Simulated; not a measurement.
ZnCu2SnSe4, first-principles data

ZnCu$_{2}$SnSe$_{4}$:
```cif
data_Cu4Se8Sn2Zn2
_chemical_formula_sum 'Zn2 Cu4 Sn2 Se8'
_space_group_name_H-M_alt 'I-4'
_space_group_IT_number 82
_space_group_name_Hall 'I -4'
_cell_length_a 5.65808
_cell_length_b 5.65808
_cell_length_c 11.31746
_cell_angle_alpha 90.000
_cell_angle_beta 90.000
_cell_angle_gamma 90.000
loop_
_atom_site_label
_atom_site_type_symbol
_atom_site_symmetry_multiplicity
_atom_site_Wyckoff_symbol
_atom_site_fract_x
_atom_site_fract_y
_atom_site_fract_z
_atom_site_occupancy
Zn1 Zn 2 c 0.00000 0.50000 0.25000 1
Cu1 Cu 2 d 0.50000 0.00000 0.25000 1
Cu2 Cu 2 a 0.00000 0.00000 0.00000 1
Sn1 Sn 2 b 0.00000 0.00000 0.50000 1
Se1 Se 8 g 0.27080 0.26076 0.36930 1
```
(The calculation used a cell of 8 atoms; values per cell refer to that cell.)

Space group I-4 (No. 82); conventional cell a = 5.658 Å, b = 5.658 Å, c = 11.317 Å, α = 90.00°, β = 90.00°, γ = 90.00°.

Method: DFT-PBEsol with PAW potentials. Structure relaxed to zero pressure with the same functional. Other levels are named where they apply.

### Cell and energy

- Volume per atom: 22.64 Å³
- Density: 5.75 g/cm³
- Formation energy from the elements (no fitted shifts): -0.36 eV/atom

### Electronic structure

Electronic character: no gap, with almost no states at the Fermi level (zero-gap or semimetallic)
Density of states at the Fermi level: 0.00 states/eV per atom (mean over ±0.08 eV)
HSE06 gap on the PBEsol cell: 0.75 eV (a hybrid on a coarse mesh can open a false gap in a semimetal)
Gap with spin–orbit coupling: none (metallic)

### Mechanics

Bulk modulus (Birch–Murnaghan fit): 66.2 GPa
Pressure derivative B′: 4.8

Measured values beside these (the calculation is for a static lattice, so differences also hold thermal and zero-point effects unless the basis says static lattice):

```tsv
quantity	measured	PBEsol	basis and source
c (Å)	11.360	11.317	temperature not stated; as given in Sergiy Zamulko, Kristian Berland, Clas Persson, physica status solidi (a) (2018), arXiv:1806.03524
```

The cell was relaxed with PBEsol under the symmetry of its start. The run is not spin-polarised. The references are the lowest solids computed at this level, not always the standard phases. Scalar-relativistic: spin–orbit coupling is off unless named, which matters more the heavier the elements.

Potentials: the later of the program's two PAW sets.
